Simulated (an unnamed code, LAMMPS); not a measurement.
How well does each level of theory give the bulk modulus of bcc Mo?

Reference value: 265 GPa (measured, zero-point energy and finite temperature contributions removed, sources range from 265 to 278; as tabulated in doi:10.1021/acs.jctc.3c00612).

```tsv
level (code)	value (GPa)	cell (Å³/atom)
Lennard-Jones uff-vdw (LAMMPS)	1.3	18.91
LDA (unnamed code)	293	15.06
PBE (unnamed code)	(withheld)	15.79
PBE-D3(BJ) (unnamed code)	276	15.34
rVV10 (unnamed code)	(withheld)	16.13
r²SCAN+rVV10 (unnamed code)	277	15.54
PBE0 (unnamed code)	292	15.45
```

### Question
Some entries are withheld; supply them.

### Answer

- PBE (unnamed code), value (GPa): 259
- rVV10 (unnamed code), value (GPa): 253

Errors against the reference: Lennard-Jones uff-vdw -100 %, LDA +10.6 %, PBE -2.3 %, PBE-D3(BJ) +4.2 %, rVV10 -4.5 %, r²SCAN+rVV10 +4.5 %, PBE0 +10.2 %.

Leaving aside Lennard-Jones uff-vdw, which has no term for metallic bonding: With a margin of 5.0 % (twice that across the reference) picked here for doubts on the reference and the settings, no single level can be called the closest, but PBE-D3(BJ) and r²SCAN+rVV10 come closer than LDA and PBE0. Within 15 %: LDA, PBE, PBE-D3(BJ), rVV10, r²SCAN+rVV10, PBE0. The least costly first-principles kind among them: DFT without exact exchange (LDA, PBE, PBE-D3(BJ), rVV10, r²SCAN+rVV10).

Lennard-Jones uff-vdw: this is a force field's van der Waals term alone, without bonds or charges. Lennard-Jones uff-vdw: pair potentials favour close packing, so symmetry can be all that holds this lattice. Each level is taken at its own relaxed cell. Cutoffs and k meshes differ between the levels. The unnamed code's density-functional and Hartree–Fock values are scalar-relativistic unless marked +SOC, with PAW data made under PBE.

Differences are worked out from the printed values.
